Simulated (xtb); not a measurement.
xtb input (GFN-FF):

```bash
xtb mol.xyz --gfnff --opt tight --chrg 0 --uhf 0
```
mol.xyz:
```
5

C     -0.00000000     0.00000000    -0.00000000
H      0.62054657     0.62688914     0.63896175
H     -0.64285838    -0.62489528     0.61852983
H      0.63693263    -0.63278043    -0.61664082
H     -0.61462083     0.63078657    -0.64085076
```

Output:

```
-----------------------------------------------------------
     |                   =====================                   |
     |                           x T B                           |
     |                   =====================                   |
     |                         S. Grimme                         |
     |          Mulliken Center for Theoretical Chemistry        |
     |                    University of Bonn                     |
      -----------------------------------------------------------

   xtb is free software: you can redistribute it and/or modify it under
   the terms of the GNU Lesser General Public License as published by
   the Free Software Foundation, either version 3 of the License, or
   (at your option) any later version.

   xtb is distributed in the hope that it will be useful,
   but WITHOUT ANY WARRANTY; without even the implied warranty of
   MERCHANTABILITY or FITNESS FOR A PARTICULAR PURPOSE.  See the
   GNU Lesser General Public License for more details.

   Cite this work as:
   * C. Bannwarth, E. Caldeweyher, S. Ehlert, A. Hansen, P. Pracht,
     J. Seibert, S. Spicher, S. Grimme, WIREs Comput. Mol. Sci., 2020, 11,
     e01493. DOI: 10.1002/wcms.1493

   for GFN2-xTB:
   * C. Bannwarth, S. Ehlert and S. Grimme., J. Chem. Theory Comput., 2019,
     15, 1652-1671. DOI: 10.1021/acs.jctc.8b01176
   for GFN1-xTB:
   * S. Grimme, C. Bannwarth, P. Shushkov, J. Chem. Theory Comput., 2017,
     13, 1989-2009. DOI: 10.1021/acs.jctc.7b00118
   for GFN0-xTB:
   * P. Pracht, E. Caldeweyher, S. Ehlert, S. Grimme, ChemRxiv, 2019, preprint.
     DOI: 10.26434/chemrxiv.8326202.v1
   for GFN-FF:
   * S. Spicher and S. Grimme, Angew. Chem. Int. Ed., 2020, 59, 15665-15673.
     DOI: 10.1002/anie.202004239

   for ALPB and GBSA implicit solvation:
   * S. Ehlert, M. Stahn, S. Spicher, S. Grimme, J. Chem. Theory Comput.,
     2021, 17, 4250-4261. DOI: 10.1021/acs.jctc.1c00471

   for ddCOSMO and CPCM-X implicit solvation:
   * M. Stahn, S. Ehlert, S. Grimme, J. Phys. Chem. A,
     2023, XX, XXXX-XXXX. DOI: 10.1021/acs.jpca.3c04382

   for DFT-D4:
   * E. Caldeweyher, C. Bannwarth and S. Grimme, J. Chem. Phys., 2017,
     147, 034112. DOI: 10.1063/1.4993215
   * E. Caldeweyher, S. Ehlert, A. Hansen, H. Neugebauer, S. Spicher,
     C. Bannwarth and S. Grimme, J. Chem. Phys., 2019, 150, 154122.
     DOI: 10.1063/1.5090222
   * E. Caldeweyher, J.-M. Mewes, S. Ehlert and S. Grimme, Phys. Chem. Chem. Phys.
     2020, 22, 8499-8512. DOI: 10.1039/D0CP00502A

   for sTDA-xTB:
   * S. Grimme and C. Bannwarth, J. Chem. Phys., 2016, 145, 054103.
     DOI: 10.1063/1.4959605

   in the mass-spec context:
   * V. Asgeirsson, C. Bauer and S. Grimme, Chem. Sci., 2017, 8, 4879.
[...]
   *** GEOMETRY OPTIMIZATION CONVERGED AFTER 3 ITERATIONS ***

------------------------------------------------------------------------
 total energy gain   :        -0.0000094 Eh       -0.0059 kcal/mol
 total RMSD          :         0.0039595 a0        0.0021 Å
 total power (kW/mol):        -0.0082592 (step)  -60.2012 (real)
------------------------------------------------------------------------

 ANCopt (total)                0 d,  0 h,  0 min,  0.000 sec
 optimizer setup                ...        0 min,  0.000 sec ( 11.438%)
 model hessian                  ...        0 min,  0.000 sec ( 12.405%)
 ANC generation                 ...        0 min,  0.000 sec ( 13.717%)
 coordinate transformation      ...        0 min,  0.000 sec (  2.025%)
 single point calculation       ...        0 min,  0.000 sec ( 13.757%)
 optimization log               ...        0 min,  0.000 sec ( 10.469%)
 hessian update                 ...        0 min,  0.000 sec (  0.891%)
 rational function              ...        0 min,  0.000 sec ( 16.233%)

================
 final structure:
================
5
 xtb: 6.7.1 (edcfbbe)
C           -0.00000000177642        0.00000000024706        0.00000000023381
H            0.61921190700172        0.62554083723695        0.63758748289131
H           -0.64147573010096       -0.62355126545193        0.61719950909064
H            0.63556272776847       -0.63141945825979       -0.61531456227932
H           -0.61329891289280        0.62942988622771       -0.63947242993643

 Bond Distances (Angstroems)
 ---------------------------
C1-H2=1.0868         C1-H3=1.0868         C1-H4=1.0868         C1-H5=1.0868         H2-C1=1.0868         H3-C1=1.0868
H4-C1=1.0868         H5-C1=1.0868
 C  H  Rav=1.0868 sigma=0.0000  Rmin=1.0868  Rmax=1.0868     4

 selected bond angles (degree)
 --------------------
H3-C1-H2=109.47                H4-C1-H2=109.47                H4-C1-H3=109.47                H5-C1-H2=109.47
H5-C1-H3=109.47                H5-C1-H4=109.47

 selected dihedral angles (degree)
 ---------------------------------

           -------------------------------------------------
          |                Final Singlepoint                |
           -------------------------------------------------
         :::::::::::::::::::::::::::::::::::::::::::::::::::::
         ::                     SUMMARY                     ::
         :::::::::::::::::::::::::::::::::::::::::::::::::::::
         :: total energy              -0.630873696615 Eh    ::
         :: gradient norm              0.000402523894 Eh/a0 ::
         ::.................................................::
         :: bond energy               -0.655247077838 Eh    ::
         :: angle energy               0.000067846240 Eh    ::
         :: torsion energy             0.000000000000 Eh    ::
         :: repulsion energy           0.026520614287 Eh    ::
         :: electrostat energy        -0.001564376414 Eh    ::
         :: dispersion energy         -0.000650702891 Eh    ::
         :: HB energy                  0.000000000000 Eh    ::
         :: XB energy                  0.000000000000 Eh    ::
         :: bonded atm energy          0.000000000000 Eh    ::
         :: external energy            0.000000000000 Eh    ::
         :: add. restraining           0.000000000000 Eh    ::
         :: total charge              -0.000000000000 e     ::
         :::::::::::::::::::::::::::::::::::::::::::::::::::::

           -------------------------------------------------
          |                Property Printout                |
           -------------------------------------------------

molecular dipole:
                 x           y           z       tot (Debye)
 q only:       -0.000       0.000       0.000       0.000
           -------------------------------------------------
          |                Geometry Summary                 |
           -------------------------------------------------

      molecular mass/u    :       16.0424989
   center of mass at/Å    :       -0.0000000       0.0000000       0.0000000
  moments of inertia/u·Å² :        0.3174994E+01   0.3174994E+01   0.3174994E+01
rotational constants/cm⁻¹ :        0.5309501E+01   0.5309501E+01   0.5309501E+01

 * 4 selected distances

     #   Z          #   Z                                           value/Å
     1   6 C        2   1 H                                       1.0868499
     1   6 C        3   1 H                                       1.0868499
     1   6 C        4   1 H                                       1.0868499 (max)
     1   6 C        5   1 H                                       1.0868499 (min)

 * 1 distinct bonds (by element types)

   Z      Z             #   av. dist./Å        max./Å        min./Å
   1 H    6 C           4     1.0868499     1.0868499     1.0868499

optimized geometry written to: xtbopt.xyz

           -------------------------------------------------
          | TOTAL ENERGY               -0.630873696615 Eh   |
          | GRADIENT NORM               0.000402523894 Eh/α |
           -------------------------------------------------
########################################################################
[WARNING] Runtime exception occurred
-1- gfnff_setup: Could not read topology file.
########################################################################

------------------------------------------------------------------------
------------------------------------------------------------------------
Note: The following floating-point exceptions are signalling: IEEE_UNDERFLOW_FLAG IEEE_DENORMAL
normal termination of xtb
 total:
 SCF:
 ANC optimizer:
```
